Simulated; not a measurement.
**Question.** InAgSe2 (chalcopyrite, I-42d) is relaxed with plane-wave PAW PBEsol. What lattice parameters of the conventional cell result?

**Answer.** a = 6.063 Å, c = 11.877 Å.

**Question.** Is it a metal or does it have a gap at this level?

**Answer.** No gap at this level.

Measured, for comparison: gap (eV) 1.24 [direct or pseudo-direct at Γ; temperature not stated; as given in Arghya Ghosh, Subrata Jana, Dimple Rani et al., Physical review. B. (2024), arXiv:2401.16805] against 0.00 (0.03 with spin–orbit coupling). The calculation is for a static lattice.

The PBEsol relaxation kept the symmetry of its start. No spin polarisation was allowed. Spin–orbit coupling is left out wherever it is not named.

Potentials: the later of the program's two PAW sets.
